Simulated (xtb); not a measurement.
xtb input (GFN2-xTB):

```bash
xtb mol.xyz --gfn 2 --ohess tight --chrg -1 --uhf 0
```
mol.xyz:
```
8

C      0.81344659     0.04739444    -0.03086322
C     -0.71849021     0.16056496     0.03185928
S     -1.44520485    -1.49136457    -0.02088810
H     -1.07519523     0.72521852     0.90517339
H     -1.07466684     0.70839147    -0.92366425
H      1.22985025     0.99694287     0.02412836
H      1.16057982    -0.56914012     0.92409463
H      1.13003658    -0.55566402    -0.86583696
```

Output:

```
           -------------------------------------------------
          |                Calculation Setup                |
           -------------------------------------------------

           -------------------------------------------------
          |                 G F N 2 - x T B                 |
           -------------------------------------------------

        Reference                      10.1021/acs.jctc.8b01176
      * Hamiltonian:
        H0-scaling (s, p, d)           1.850000    2.230000    2.230000
        zeta-weighting                 0.500000
      * Dispersion:
        s8                             2.700000
        a1                             0.520000
        a2                             5.000000
        s9                             5.000000
      * Repulsion:
        kExp                           1.500000    1.000000
        rExp                           1.000000
      * Coulomb:
        alpha                          2.000000
        third order                    shell-resolved
        anisotropic                    true
        a3                             3.000000
        a5                             4.000000
        cn-shift                       1.200000
        cn-exp                         4.000000
        max-rad                        5.000000

          ...................................................
          :                      SETUP                      :
          :.................................................:
          :  # basis functions                  23          :
          :  # atomic orbitals                  22          :
          :  # shells                           12          :
          :  # electrons                        20          :
          :  max. iterations                   250          :
          :  Hamiltonian                  GFN2-xTB          :
          :  restarted?                      false          :
          :  GBSA solvation                  false          :
          :  PC potential                    false          :
          :  electronic temp.          300.0000000     K    :
          :  accuracy                    1.0000000          :
          :  -> integral cutoff          0.2500000E+02      :
          :  -> integral neglect         0.1000000E-07      :
          :  -> SCF convergence          0.1000000E-05 Eh   :
          :  -> wf. convergence          0.1000000E-03 e    :
          :  Broyden damping             0.4000000          :
          :  net charge                         -1          :
          :  unpaired electrons                  0          :
          ...................................................

 iter      E             dE          RMSdq      gap      omega  full diag
   1    -10.2167389 -0.102167E+02  0.623E+00    6.02       0.0  T
   2    -10.3487079 -0.131969E+00  0.426E+00    4.68       1.0  T
   3    -10.3556165 -0.690865E-02  0.208E+00    4.61       1.0  T
   4    -10.3561687 -0.552145E-03  0.609E-01    4.26       1.0  T
   5    -10.3565445 -0.375829E-03  0.313E-01    4.26       1.0  T
   6    -10.3565713 -0.268381E-04  0.558E-02    4.25       1.0  T
[...]
   center of mass at/Å    :       -0.7531262      -0.7300929       0.0005670
  moments of inertia/u·Å² :        0.1587657E+02   0.9126518E+02   0.1008242E+03
rotational constants/cm⁻¹ :        0.1061793E+01   0.1847105E+00   0.1671984E+00

 * 6 selected distances

     #   Z          #   Z                                           value/Å
     1   6 C        2   6 C                                       1.5245241 (max)
     2   6 C        4   1 H                                       1.1009227
     2   6 C        5   1 H                                       1.1009846
     1   6 C        6   1 H                                       1.0965061
     1   6 C        7   1 H                                       1.0897429
     1   6 C        8   1 H                                       1.0896290 (min)

 * 2 distinct bonds (by element types)

   Z      Z             #   av. dist./Å        max./Å        min./Å
   1 H    6 C           5     1.0955571     1.1009846     1.0896290
Molecule has the following symmetry elements: (sigma)
It seems to be the Cs point group
   6 C    6 C           1     1.5245241     1.5245241     1.5245241

           -------------------------------------------------
          |               Frequency Printout                |
           -------------------------------------------------
 projected vibrational frequencies (cm⁻¹)
eigval :       -0.00    -0.00    -0.00     0.00     0.00     0.00
eigval :      215.37   295.51   684.97   785.22  1004.21  1009.17
eigval :     1049.03  1242.80  1264.32  1389.79  1487.41  1500.02
eigval :     1515.43  2800.55  2841.49  2895.66  2998.98  3008.38
 reduced masses (amu)
   1:  8.55   2: 12.59   3: 21.99   4: 27.79   5: 16.56   6: 19.56   7:  2.44   8: 14.41
   9: 16.44  10:  2.47  11:  6.46  12:  2.99  13:  7.86  14:  3.32  15:  3.34  16:  3.07
  17:  1.87  18:  1.55  19:  1.61  20:  2.00  21:  1.42  22:  1.71  23:  1.94  24:  1.44
 IR intensities (km·mol⁻¹)
   1:  2.39   2:  4.57   3: 17.22   4: 25.96   5: 12.43   6: 14.94   7:  1.03   8:  6.62
   9:  4.61  10:  0.85  11:  2.82  12:  0.75  13:  3.00  14:  3.22  15: 76.72  16:  1.29
  17: 13.50  18:  0.28  19:  0.85  20:108.78  21: 90.85  22:198.84  23: 64.42  24: 34.53
 Raman intensities (Ä⁴*amu⁻¹)
   1:  0.00   2:  0.00   3:  0.00   4:  0.00   5:  0.00   6:  0.00   7:  0.00   8:  0.00
   9:  0.00  10:  0.00  11:  0.00  12:  0.00  13:  0.00  14:  0.00  15:  0.00  16:  0.00
  17:  0.00  18:  0.00  19:  0.00  20:  0.00  21:  0.00  22:  0.00  23:  0.00  24:  0.00
 output can be read by thermo (or use thermo option).
 writing <g98.out> molden fake output.
 recommended (thermochemical) frequency scaling factor: 1.0
           -------------------------------------------------
          |             Thermodynamic Functions             |
           -------------------------------------------------

cs  symmetry found (for desy threshold:  0.10E+00) used in thermo

          ...................................................
          :                      SETUP                      :
          :.................................................:
          :  # frequencies                          18      :
          :  # imaginary freq.                       0      :
          :  linear?                             false      :
          :  only rotor calc.                    false      :
          :  symmetry                               cs      :
          :  rotational number                       1      :
          :  scaling factor                  1.0000000      :
          :  rotor cutoff                   50.0000000 cm⁻¹ :
          :  imag. cutoff                  -20.0000000 cm⁻¹ :
          :.................................................:

    mode    ω/cm⁻¹     T·S(HO)/kcal·mol⁻¹    T·S(FR)/kcal·mol⁻¹   T·S(vib)
   ------------------------------------------------------------------------
       1    215.37    -0.59560 ( 99.71%)    -0.62360 (  0.29%)    -0.59568
       2    295.51    -0.42999 ( 99.92%)    -0.52998 (  0.08%)    -0.43008
   ------------------------------------------------------------------------

   temp. (K)  partition function   enthalpy   heat capacity  entropy
                                   cal/mol     cal/K/mol   cal/K/mol   J/K/mol
 298.15  VIB   2.23                  825.983      6.777      4.364
         ROT  0.292E+05              888.752      2.981     23.414
         INT  0.651E+05             1714.736      9.758     27.777
         TR   0.462E+27             1481.254      4.968     38.233
         TOT                        3195.9897    14.7265    66.0109   276.1895

       T/K    H(0)-H(T)+PV         H(T)/Eh          T*S/Eh         G(T)/Eh
   ------------------------------------------------------------------------
    298.15    0.509313E-02    0.688552E-01    0.313639E-01    0.374914E-01
   ------------------------------------------------------------------------

         :::::::::::::::::::::::::::::::::::::::::::::::::::::
         ::                  THERMODYNAMIC                  ::
         :::::::::::::::::::::::::::::::::::::::::::::::::::::
         :: total free energy         -10.231021359403 Eh   ::
Note: The following floating-point exceptions are signalling: IEEE_DENORMAL
normal termination of xtb
         ::.................................................::
         :: total energy              -10.268512710325 Eh   ::
         :: zero point energy           0.063762114367 Eh   ::
         :: G(RRHO) w/o ZPVE           -0.026270763445 Eh   ::
         :: G(RRHO) contrib.            0.037491350922 Eh   ::
         :::::::::::::::::::::::::::::::::::::::::::::::::::::

optimized geometry written to: xtbopt.xyz

           -------------------------------------------------
          | TOTAL ENERGY              -10.268512710325 Eh   |
          | TOTAL ENTHALPY            -10.199657462113 Eh   |
          | TOTAL FREE ENERGY         -10.231021359403 Eh   |
          | GRADIENT NORM               0.000223298015 Eh/α |
          | HOMO-LUMO GAP               4.249913130450 eV   |
           -------------------------------------------------

------------------------------------------------------------------------
------------------------------------------------------------------------
 total:
 SCF:
 ANC optimizer:
 analytical hessian:
```
